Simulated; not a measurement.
# CHSi (doublet): PBE, r2SCAN, PBE0, B3LYP, wB97M-V, B2PLYP, RPA-PBE over vertical spin and charge gaps, cc-pVTZ, part 2 of 3

Gaussian basis; cc-pVTZ, all electrons in the functionals, frozen cores in the correlation of double hybrids and RPA.

## Step 13: PBE0, charge 1, triplet

File in.yaml:

```yaml
crystal:
  periodic: [false, false, false]
  atoms:
    - {symbol: Si, position_ang: [0.000000, 0.000000, 0.075579]}
    - {symbol: C, position_ang: [0.000000, 0.000000, -1.650691]}
    - {symbol: H, position_ang: [0.000000, 0.000000, 1.575112]}
basis:
  gaussian: {orbitals: cc-pVTZ}
total_charge: 1
magnetization: {spin_polarized: true, initial_magnetization: 2}
hamiltonian: {xc: {name: PBE0}}
output: {forces: true, orbitals: {seedname: orbitals}}
```

The run is started by

```
$ dft run in.yaml --threads 1 --pin off --events-out ev --progress --plain --max-ram 4096MiB --backend cpu
```

Log (excerpt; [...] marks lines left out):

```text
Functional definition: PBE0
  name "PBE0"
  cite "Adamo & Barone, J. Chem. Phys. 110, 6158 (1999) doi:10.1063/1.478522"
  cite "Perdew, Burke & Ernzerhof, Phys. Rev. Lett. 77, 3865 (1996) doi:10.1103/PhysRevLett.77.3865"
  parent pbe
[...]
517 factors; their error is unknown
[...]
mean field -8910.75236825 eV, -327.4641096085 hartree, gradient 1.1e-5 eV, S^2 2.013141; 1 other end points of the search recorded, 0 dependent functions left out
[...]
reference -8910.75239324 eV, -327.4641105266 hartree; 11, 9 occupied and 67, 69 virtual orbitals, 517 factors
Total energy: -8910.75239324 eV, -327.4641105266 hartree
Atom 0 at     0.000000     0.000000     0.075579 Å, force    -0.000000    -0.000000     2.640309 eV/Å
Atom 1 at     0.000000     0.000000    -1.650691 Å, force     0.000000     0.000000    -2.649316 eV/Å
Atom 2 at     0.000000     0.000000     1.575112 Å, force     0.000000     0.000000     0.009007 eV/Å
Dipole moment:     0.000000     0.000000     0.711684 e Å
```

Run time: 2.3 s. Hardware: 1 thread of AMD EPYC 7R13, shared host; peak memory 0.31 GiB.

From the report: ⟨S²⟩ of the determinant 2.013 (pure triplet: 2.00).

From charge 0, doublet: +864.7 kJ/mol.

Orbitals, density, ELF and potential are computed afterwards from the orbital file.

Frontier orbitals at PBE0/cc-pVTZ (alpha spin), with the share of their density that lies nearest to each atom:

```
orbital  energy (eV)                     lies on
   HOMO       -15.32  C2 63 %; Si1 22 %; H3 15 %
   LUMO        -9.23  Si1 52 %; C2 34 %; H3 14 %
```

ELF in a plane through or near 3 of the atoms.

Ten even steps from ' ' (0.00) to '@' (1.00):
```
                                                        
                                                        
                        ......                          
          ........    ::------..                        
        ..::--::::....--==++--::....::::..              
      ..==****++==----++****++----++**##**==..          
      --##%%%%%%##++++####++====**%%@@@@@@%%==          
    ..++@@@@@@@@%%**####++..  ..##@@@@@@@@@@%%::        
    --##@@@@@@%%----####..--++::==@@@@@@@@@@@@==        
    --##@@@@@@==++::**##::##%%==::@@@@@@@@@@@@++        
    --##@@@@@@==##==++##::####==::@@@@@@@@@@@@++        
    --##@@@@@@%%::::####..==**::==@@@@@@@@@@@@==        
    ..++@@@@@@@@##**####++......**@@@@@@@@@@%%::        
      --##%%%%%%##++++####++--==**%%@@@@@@%%==..        
      ..==****++==----++****++----++**##**==..          
        ..::--::::....--==++==::....::::..              
          ........    ::------....                      
                        ......                          
                                                        
                                                        
```
The map spans 8.5 Å across and 5.2 Å up, centred on the molecule. Atoms in the plane (x, y in Å): Si1 (0.1, 0.0), C2 (-1.7, 0.0), H3 (1.6, 0.0).

log10 of the density (e/Å³) in the same plane.

Values, 10 rows by 14 columns:
```
-4.0 -4.0 -4.0 -3.5 -3.3 -3.1 -3.0 -3.1 -3.3 -3.6 -4.0 -4.0 -4.0 -4.0
-4.0 -3.8 -3.0 -2.6 -2.4 -2.2 -2.1 -2.2 -2.4 -2.8 -3.2 -3.6 -4.0 -4.0
-4.0 -3.2 -2.4 -1.9 -1.6 -1.5 -1.4 -1.5 -1.7 -2.0 -2.5 -3.1 -4.0 -4.0
-3.6 -2.7 -1.6 -0.9 -0.6 -0.6 -0.6 -0.7 -0.8 -1.1 -1.5 -2.3 -3.5 -4.0
-3.3 -2.3 -1.1 -0.2  0.4  0.1  0.1  0.9 -0.2 -0.2 -0.8 -1.8 -3.1 -4.0
-3.3 -2.3 -1.0  0.0  1.3  0.2  0.5  1.7  0.0  0.2 -0.6 -1.7 -3.1 -4.0
-3.5 -2.5 -1.3 -0.5 -0.1 -0.2 -0.3 -0.3 -0.5 -0.6 -1.1 -2.0 -3.3 -4.0
-3.9 -2.9 -2.0 -1.4 -1.1 -1.1 -1.0 -1.1 -1.2 -1.5 -2.0 -2.7 -3.7 -4.0
-4.0 -3.4 -2.6 -2.1 -1.9 -1.8 -1.6 -1.7 -1.9 -2.3 -2.7 -3.3 -4.0 -4.0
-4.0 -4.0 -3.5 -3.1 -2.8 -2.7 -2.6 -2.6 -2.9 -3.2 -3.6 -4.0 -4.0 -4.0
```
The map spans 8.5 Å across and 5.2 Å up, centred on the molecule. Atoms in the plane (x, y in Å): Si1 (0.1, 0.0), C2 (-1.7, 0.0), H3 (1.6, 0.0).

On the surface of density 0.002 e/bohr³ the electrostatic potential runs from 3.62 V near C2 to 8.84 V near Si1.

The spin density lies nearest to C2 57 %; Si1 41 %.

## Step 14: B3LYP, charge 0, doublet

File in.yaml:

```yaml
crystal:
  periodic: [false, false, false]
  atoms:
    - {symbol: Si, position_ang: [0.000000, 0.000000, 0.075579]}
    - {symbol: C, position_ang: [0.000000, 0.000000, -1.650691]}
    - {symbol: H, position_ang: [0.000000, 0.000000, 1.575112]}
basis:
  gaussian: {orbitals: cc-pVTZ}
magnetization: {spin_polarized: true, initial_magnetization: 1}
hamiltonian: {xc: {name: B3LYP}}
```

Same command.

Log (excerpt; [...] marks lines left out):

```text
Functional definition: B3LYP
  name "B3LYP"
  cite "Stephens, Devlin, Chabalowski & Frisch, J. Phys. Chem. 98, 11623 (1994) doi:10.1021/j100096a001"
  cite "Becke, Phys. Rev. A 38, 3098 (1988) doi:10.1103/PhysRevA.38.3098"
  cite "Lee, Yang & Parr, Phys. Rev. B 37, 785 (1988) doi:10.1103/PhysRevB.37.785"
  cite "Vosko, Wilk & Nusair, Can. J. Phys. 58, 1200 (1980) doi:10.1139/p80-159"
[...]
508 factors; their error is unknown
[...]
mean field -8925.11269409 eV, -327.9918418490 hartree, gradient 4.9e-5 eV, S^2 0.754730; 4 other end points of the search recorded, 0 dependent functions left out
reference -8925.11287663 eV, -327.9918485575 hartree; 11, 10 occupied and 67, 68 virtual orbitals, 508 factors
Total energy: -8925.11287663 eV, -327.9918485575 hartree
```

Run time: 2.6 s. Hardware: 1 thread of AMD EPYC 7R13, shared host; peak memory 0.31 GiB.

From the report: ⟨S²⟩ of the determinant 0.755 (pure doublet: 0.75).

## Step 15: B3LYP, charge 0, quartet

Changes to in.yaml since step 14:

```diff
@@ -8,3 +8,3 @@
   gaussian: {orbitals: cc-pVTZ}
-magnetization: {spin_polarized: true, initial_magnetization: 1}
+magnetization: {spin_polarized: true, initial_magnetization: 3}
 hamiltonian: {xc: {name: B3LYP}}
```

Same command.

Log (excerpt; [...] marks lines left out):

```text
Functional definition: B3LYP
  name "B3LYP"
  cite "Stephens, Devlin, Chabalowski & Frisch, J. Phys. Chem. 98, 11623 (1994) doi:10.1021/j100096a001"
  cite "Becke, Phys. Rev. A 38, 3098 (1988) doi:10.1103/PhysRevA.38.3098"
  cite "Lee, Yang & Parr, Phys. Rev. B 37, 785 (1988) doi:10.1103/PhysRevB.37.785"
  cite "Vosko, Wilk & Nusair, Can. J. Phys. 58, 1200 (1980) doi:10.1139/p80-159"
[...]
508 factors; their error is unknown
[...]
mean field -8922.80509569 eV, -327.9070391722 hartree, gradient 8.5e-7 eV, S^2 3.765402; 9 other end points of the search recorded, 0 dependent functions left out
reference -8922.80528182 eV, -327.9070460123 hartree; 12, 9 occupied and 66, 69 virtual orbitals, 508 factors
Total energy: -8922.80528182 eV, -327.9070460123 hartree
```

Run time: 8.5 s. Hardware: 1 thread of AMD EPYC 7R13, shared host; peak memory 0.31 GiB.

From the report: ⟨S²⟩ of the determinant 3.765 (pure quartet: 3.75).

From charge 0, doublet: +222.6 kJ/mol.

## Step 16: B3LYP, charge 1, singlet

Changes to in.yaml since step 15:

```diff
@@ -8,3 +8,4 @@
   gaussian: {orbitals: cc-pVTZ}
-magnetization: {spin_polarized: true, initial_magnetization: 3}
+total_charge: 1
+magnetization: {spin_polarized: true, initial_magnetization: 0}
 hamiltonian: {xc: {name: B3LYP}}
```

Same command.

Log (excerpt; [...] marks lines left out):

```text
Functional definition: B3LYP
  name "B3LYP"
  cite "Stephens, Devlin, Chabalowski & Frisch, J. Phys. Chem. 98, 11623 (1994) doi:10.1021/j100096a001"
  cite "Becke, Phys. Rev. A 38, 3098 (1988) doi:10.1103/PhysRevA.38.3098"
  cite "Lee, Yang & Parr, Phys. Rev. B 37, 785 (1988) doi:10.1103/PhysRevB.37.785"
  cite "Vosko, Wilk & Nusair, Can. J. Phys. 58, 1200 (1980) doi:10.1139/p80-159"
[...]
508 factors; their error is unknown
[...]
mean field -8915.81474001 eV, -327.6501483391 hartree, gradient 2.9e-5 eV, S^2 1.004853; 5 other end points of the search recorded, 0 dependent functions left out
reference -8915.81494049 eV, -327.6501557065 hartree; 10, 10 occupied and 68, 68 virtual orbitals, 508 factors
Total energy: -8915.81494049 eV, -327.6501557065 hartree
```

Run time: 4 s. Hardware: 1 thread of AMD EPYC 7R13, shared host; peak memory 0.31 GiB.

From the report: ⟨S²⟩ of the determinant 1.005 (pure singlet: 0.00). The determinant is far from a pure spin state, so its energy mixes those of several spin states (harmless only where they are near-degenerate, as at dissociation).

From charge 0, doublet: +897.1 kJ/mol.

## Step 17: B3LYP, charge 1, triplet

Changes to in.yaml since step 16:

```diff
@@ -9,3 +9,3 @@
 total_charge: 1
-magnetization: {spin_polarized: true, initial_magnetization: 0}
+magnetization: {spin_polarized: true, initial_magnetization: 2}
 hamiltonian: {xc: {name: B3LYP}}
```

Same command.

Log (excerpt; [...] marks lines left out):

```text
Functional definition: B3LYP
  name "B3LYP"
  cite "Stephens, Devlin, Chabalowski & Frisch, J. Phys. Chem. 98, 11623 (1994) doi:10.1021/j100096a001"
  cite "Becke, Phys. Rev. A 38, 3098 (1988) doi:10.1103/PhysRevA.38.3098"
  cite "Lee, Yang & Parr, Phys. Rev. B 37, 785 (1988) doi:10.1103/PhysRevB.37.785"
  cite "Vosko, Wilk & Nusair, Can. J. Phys. 58, 1200 (1980) doi:10.1139/p80-159"
[...]
508 factors; their error is unknown
[...]
mean field -8916.05112001 eV, -327.6588351439 hartree, gradient 2.8e-5 eV, S^2 2.006971; 1 other end points of the search recorded, 0 dependent functions left out
reference -8916.05132135 eV, -327.6588425431 hartree; 11, 9 occupied and 67, 69 virtual orbitals, 508 factors
Total energy: -8916.05132135 eV, -327.6588425431 hartree
```

Wall time 1.5 s (1 thread of AMD EPYC 7R13, shared host); peak memory 0.31 GiB.

From the report: ⟨S²⟩ of the determinant 2.007 (pure triplet: 2.00).

From charge 0, doublet: +874.3 kJ/mol.

## Step 18: wB97M-V, charge 0, doublet

Changes to in.yaml since step 17:

```diff
@@ -8,4 +8,4 @@
   gaussian: {orbitals: cc-pVTZ}
-total_charge: 1
-magnetization: {spin_polarized: true, initial_magnetization: 2}
-hamiltonian: {xc: {name: B3LYP}}
+magnetization: {spin_polarized: true, initial_magnetization: 1}
+hamiltonian: {xc: {name: wB97M-V}}
+output: {forces: true, orbitals: {seedname: orbitals}}
```

The command is unchanged.

Log:

```text
Functional definition: wB97M-V
  name "wB97M-V"
  cite "Mardirossian & Head-Gordon, J. Chem. Phys. 144, 214110 (2016) doi:10.1063/1.4952647"
  cite "Becke, J. Chem. Phys. 107, 8554 (1997) doi:10.1063/1.475007"
  cite "Vydrov & Van Voorhis, J. Chem. Phys. 133, 244103 (2010) doi:10.1063/1.3521275"
  # Of w^i u^j: cxij and so on, Table III.
  parameter omega = 0.3/bohr
  parameter cx = 0.15
  parameter cx01 = 1.007
  parameter cx10 = 0.259
  parameter css00 = 0.443
  parameter css04 = -1.437
  parameter css10 = -4.535
  parameter css20 = -3.390
  parameter css43 = 4.278
  parameter cos00 = 1.000
  parameter cos10 = 1.358
  parameter cos20 = 2.924
  parameter cos21 = -8.812
  parameter cos60 = -1.390
  parameter cos61 = 9.142
  parameter b = 6.0
  parameter c = 0.01
  gx(w, u) = 1 - cx + cx01*u + cx10*w
  gss(w, u) = css00 + css04*u^4 + css10*w + css20*w^2 + css43*w^4*u^3
  gos(w, u) = cos00 + cos10*w + (cos20 + cos21*u)*w^2 + (cos60 + cos61*u)*w^6
  exchange = spin_sum(e_x_unif_sr(omega)*gx(b97_w, b97_u_x)) + cx*exact_x_sr(omega) + exact_x_lr(omega)
  correlation = spin_sum(e_c_pw_mod_same_spin*gss(b97_w, b97_u_same))
      + integral(e_c_pw_mod_opposite_spin*gos(b97_w_opposite, b97_u_opposite)) + vv10(b, c)
508 factors; their error is unknown
112 factors; integrals over basis functions are off by at most 1.3e-4 eV
mean field evaluation 1: about -8919.3631 eV, gradient 2.5e1 eV
mean field evaluation 2: about -8912.2277 eV, gradient 4.0e1 eV
mean field evaluation 4: about -8923.3559 eV, gradient 6.2e-1 eV
mean field evaluation 8: about -8923.3708 eV, gradient 3.8e-2 eV
mean field evaluation 16: about -8923.3798 eV, gradient 2.6e-3 eV
mean field evaluation 32: about -8923.1451 eV, gradient 1.4e0 eV
mean field -8923.37977274 eV, -327.9281581643 hartree, gradient 3.2e-5 eV, S^2 0.756813; 3 other end points of the search recorded, 0 dependent functions left out
the calculation of the forces begins
reference -8923.37980506 eV, -327.9281593518 hartree; 11, 10 occupied and 67, 68 virtual orbitals, 508 factors
Total energy: -8923.37980506 eV, -327.9281593518 hartree
Atom 0 at     0.000000     0.000000     0.075579 Å, force     0.000000    -0.000000     0.011698 eV/Å
Atom 1 at     0.000000     0.000000    -1.650691 Å, force     0.000000    -0.000000     0.258511 eV/Å
Atom 2 at     0.000000     0.000000     1.575112 Å, force    -0.000000    -0.000000    -0.270210 eV/Å
Dipole moment:     0.000000     0.000000     0.803317 e Å
```

Wall time 7.5 s (1 thread of AMD EPYC 7R13, shared host); peak memory 0.31 GiB.

From the report: ⟨S²⟩ of the determinant 0.757 (pure doublet: 0.75).

## Step 19: wB97M-V, charge 0, quartet

Changes to in.yaml since step 18:

```diff
@@ -8,3 +8,3 @@
   gaussian: {orbitals: cc-pVTZ}
-magnetization: {spin_polarized: true, initial_magnetization: 1}
+magnetization: {spin_polarized: true, initial_magnetization: 3}
 hamiltonian: {xc: {name: wB97M-V}}
```

Same command.

Log:

```text
Functional definition: wB97M-V
  name "wB97M-V"
  cite "Mardirossian & Head-Gordon, J. Chem. Phys. 144, 214110 (2016) doi:10.1063/1.4952647"
  cite "Becke, J. Chem. Phys. 107, 8554 (1997) doi:10.1063/1.475007"
  cite "Vydrov & Van Voorhis, J. Chem. Phys. 133, 244103 (2010) doi:10.1063/1.3521275"
  # Of w^i u^j: cxij and so on, Table III.
  parameter omega = 0.3/bohr
  parameter cx = 0.15
  parameter cx01 = 1.007
  parameter cx10 = 0.259
  parameter css00 = 0.443
  parameter css04 = -1.437
  parameter css10 = -4.535
  parameter css20 = -3.390
  parameter css43 = 4.278
  parameter cos00 = 1.000
  parameter cos10 = 1.358
  parameter cos20 = 2.924
  parameter cos21 = -8.812
  parameter cos60 = -1.390
  parameter cos61 = 9.142
  parameter b = 6.0
  parameter c = 0.01
  gx(w, u) = 1 - cx + cx01*u + cx10*w
  gss(w, u) = css00 + css04*u^4 + css10*w + css20*w^2 + css43*w^4*u^3
  gos(w, u) = cos00 + cos10*w + (cos20 + cos21*u)*w^2 + (cos60 + cos61*u)*w^6
  exchange = spin_sum(e_x_unif_sr(omega)*gx(b97_w, b97_u_x)) + cx*exact_x_sr(omega) + exact_x_lr(omega)
  correlation = spin_sum(e_c_pw_mod_same_spin*gss(b97_w, b97_u_same))
      + integral(e_c_pw_mod_opposite_spin*gos(b97_w_opposite, b97_u_opposite)) + vv10(b, c)
508 factors; their error is unknown
112 factors; integrals over basis functions are off by at most 1.3e-4 eV
mean field evaluation 1: about -8919.3303 eV, gradient 1.7e1 eV
mean field evaluation 2: about -8919.6797 eV, gradient 1.5e1 eV
mean field evaluation 4: about -8921.0572 eV, gradient 4.1e-1 eV
mean field evaluation 8: about -8921.0745 eV, gradient 1.1e-1 eV
mean field evaluation 16: about -8921.0748 eV, gradient 2.0e-4 eV
mean field evaluation 32: about -8921.0922 eV, gradient 1.8e-4 eV
mean field -8921.09221812 eV, -327.8440920823 hartree, gradient 8.7e-6 eV, S^2 3.753500; 8 other end points of the search recorded, 0 dependent functions left out
the calculation of the forces begins
reference -8921.09224998 eV, -327.8440932533 hartree; 12, 9 occupied and 66, 69 virtual orbitals, 508 factors
WARN: the results are in doubt because the forces break the atoms' symmetry
Total energy: -8921.09224998 eV, -327.8440932533 hartree
Atom 0 at     0.000000     0.000000     0.075579 Å, force    -1.223322    -2.794791     2.343846 eV/Å
Atom 1 at     0.000000     0.000000    -1.650691 Å, force     0.568668     1.299174    -3.614196 eV/Å
Atom 2 at     0.000000     0.000000     1.575112 Å, force     0.654654     1.495617     1.270350 eV/Å
Dipole moment:     0.079592     0.181835     0.472254 e Å
In doubt: the forces break the atoms' symmetry
```

Wall time 21 s (1 thread of AMD EPYC 7R13, shared host); peak memory 0.31 GiB.

From the report: ⟨S²⟩ of the determinant 3.754 (pure quartet: 3.75). Mind the lines of doubt at the end of the log.

From charge 0, doublet: +220.7 kJ/mol.

## Step 20: wB97M-V, charge 1, singlet

Changes to in.yaml since step 19:

```diff
@@ -8,4 +8,5 @@
   gaussian: {orbitals: cc-pVTZ}
-magnetization: {spin_polarized: true, initial_magnetization: 3}
+total_charge: 1
+magnetization: {spin_polarized: true, initial_magnetization: 0}
 hamiltonian: {xc: {name: wB97M-V}}
-output: {forces: true, orbitals: {seedname: orbitals}}
+output: {orbitals: {seedname: orbitals}}
```

Launched as before.

Log (excerpt; [...] marks lines left out):

```text
Functional definition: wB97M-V
  name "wB97M-V"
  cite "Mardirossian & Head-Gordon, J. Chem. Phys. 144, 214110 (2016) doi:10.1063/1.4952647"
  cite "Becke, J. Chem. Phys. 107, 8554 (1997) doi:10.1063/1.475007"
  cite "Vydrov & Van Voorhis, J. Chem. Phys. 133, 244103 (2010) doi:10.1063/1.3521275"
  # Of w^i u^j: cxij and so on, Table III.
[...]
  gx(w, u) = 1 - cx + cx01*u + cx10*w
[...]
      + integral(e_c_pw_mod_opposite_spin*gos(b97_w_opposite, b97_u_opposite)) + vv10(b, c)
508 factors; their error is unknown
112 factors; integrals over basis functions are off by at most 1.3e-4 eV
[...]
mean field -8914.10815840 eV, -327.5874326217 hartree, gradient 2.3e-5 eV, S^2 1.001622; 7 other end points of the search recorded, 0 dependent functions left out
reference -8914.10819219 eV, -327.5874338635 hartree; 10, 10 occupied and 68, 68 virtual orbitals, 508 factors
Total energy: -8914.10819219 eV, -327.5874338635 hartree
```

Run time: 19 s. Hardware: 1 thread of AMD EPYC 7R13, shared host; peak memory 0.31 GiB.

From the report: ⟨S²⟩ of the determinant 1.002 (pure singlet: 0.00). The determinant is far from a pure spin state, so its energy mixes those of several spin states (harmless only where they are near-degenerate, as at dissociation).

From charge 0, doublet: +894.6 kJ/mol.

## Step 21: wB97M-V, charge 1, triplet

Changes to in.yaml since step 20:

```diff
@@ -9,4 +9,4 @@
 total_charge: 1
-magnetization: {spin_polarized: true, initial_magnetization: 0}
+magnetization: {spin_polarized: true, initial_magnetization: 2}
 hamiltonian: {xc: {name: wB97M-V}}
-output: {orbitals: {seedname: orbitals}}
+output: {forces: true, orbitals: {seedname: orbitals}}
```

The command is unchanged.

Log:

```text
Functional definition: wB97M-V
  name "wB97M-V"
  cite "Mardirossian & Head-Gordon, J. Chem. Phys. 144, 214110 (2016) doi:10.1063/1.4952647"
  cite "Becke, J. Chem. Phys. 107, 8554 (1997) doi:10.1063/1.475007"
  cite "Vydrov & Van Voorhis, J. Chem. Phys. 133, 244103 (2010) doi:10.1063/1.3521275"
  # Of w^i u^j: cxij and so on, Table III.
  parameter omega = 0.3/bohr
  parameter cx = 0.15
  parameter cx01 = 1.007
  parameter cx10 = 0.259
  parameter css00 = 0.443
  parameter css04 = -1.437
  parameter css10 = -4.535
  parameter css20 = -3.390
  parameter css43 = 4.278
  parameter cos00 = 1.000
  parameter cos10 = 1.358
  parameter cos20 = 2.924
  parameter cos21 = -8.812
  parameter cos60 = -1.390
  parameter cos61 = 9.142
  parameter b = 6.0
  parameter c = 0.01
  gx(w, u) = 1 - cx + cx01*u + cx10*w
  gss(w, u) = css00 + css04*u^4 + css10*w + css20*w^2 + css43*w^4*u^3
  gos(w, u) = cos00 + cos10*w + (cos20 + cos21*u)*w^2 + (cos60 + cos61*u)*w^6
  exchange = spin_sum(e_x_unif_sr(omega)*gx(b97_w, b97_u_x)) + cx*exact_x_sr(omega) + exact_x_lr(omega)
  correlation = spin_sum(e_c_pw_mod_same_spin*gss(b97_w, b97_u_same))
      + integral(e_c_pw_mod_opposite_spin*gos(b97_w_opposite, b97_u_opposite)) + vv10(b, c)
508 factors; their error is unknown
112 factors; integrals over basis functions are off by at most 1.3e-4 eV
mean field evaluation 1: about -8909.5701 eV, gradient 2.8e1 eV
mean field evaluation 2: about -8906.2843 eV, gradient 3.4e1 eV
mean field evaluation 4: about -8914.5241 eV, gradient 6.0e-1 eV
mean field evaluation 8: about -8914.5342 eV, gradient 4.0e-2 eV
mean field evaluation 16: about -8914.5426 eV, gradient 3.3e-4 eV
mean field -8914.54262543 eV, -327.6033989904 hartree, gradient 4.9e-5 eV, S^2 2.003396; 1 other end points of the search recorded, 0 dependent functions left out
the calculation of the forces begins
reference -8914.54265885 eV, -327.6034002186 hartree; 11, 9 occupied and 67, 69 virtual orbitals, 508 factors
Total energy: -8914.54265885 eV, -327.6034002186 hartree
Atom 0 at     0.000000     0.000000     0.075579 Å, force     0.000000    -0.000000     2.690887 eV/Å
Atom 1 at     0.000000     0.000000    -1.650691 Å, force     0.000000    -0.000000    -2.420966 eV/Å
Atom 2 at     0.000000     0.000000     1.575112 Å, force    -0.000000    -0.000000    -0.269921 eV/Å
Dipole moment:     0.000000     0.000000     0.740777 e Å
```

Wall time 11 s (1 thread of AMD EPYC 7R13, shared host); peak memory 0.31 GiB.

From the report: ⟨S²⟩ of the determinant 2.003 (pure triplet: 2.00).

From charge 0, doublet: +852.7 kJ/mol.

## Step 22: B2PLYP, charge 0, doublet

File in.yaml:

```yaml
crystal:
  periodic: [false, false, false]
  atoms:
    - {symbol: Si, position_ang: [0.000000, 0.000000, 0.075579]}
    - {symbol: C, position_ang: [0.000000, 0.000000, -1.650691]}
    - {symbol: H, position_ang: [0.000000, 0.000000, 1.575112]}
basis:
  gaussian: {orbitals: cc-pVTZ}
magnetization: {spin_polarized: true, initial_magnetization: 1}
hamiltonian: {xc: {name: B2PLYP}}
correlation: {electrons: outside_noble_gas}
```

Same command.

Log (excerpt; [...] marks lines left out):

```text
Functional definition: B2PLYP
  name "B2PLYP"
  cite "Grimme, J. Chem. Phys. 124, 034108 (2006) doi:10.1063/1.2148954"
  cite "Becke, Phys. Rev. A 38, 3098 (1988) doi:10.1103/PhysRevA.38.3098"
  cite "Lee, Yang & Parr, Phys. Rev. B 37, 785 (1988) doi:10.1103/PhysRevB.37.785"
[...]
462 factors; integrals over basis functions are off by at most 1.4e-3 eV
[...]
mean field -8917.92697404 eV, -327.7277715079 hartree, gradient 1.9e-6 eV, S^2 0.821225; 6 other end points of the search recorded, 0 dependent functions left out
6 core orbitals not correlated: weight in the atoms' cores, before any rotation towards them, 1.000 or more for the frozen orbitals, at most 0.000 for the correlated occupied ones
reference -8917.92709059 eV, -327.7277757911 hartree; 5, 4 occupied and 67, 68 virtual orbitals, 462 factors
second order -8.93949951 eV of doubles, -0.00000000 eV of singles
Total energy: -8920.34075546 eV, -327.8164763389 hartree
```

It took 5.5 s on 1 thread of AMD EPYC 7R13, shared host; peak memory 0.31 GiB.

From the report: ⟨S²⟩ of the determinant 0.821 (pure doublet: 0.75).

[end of part 2 of 3]
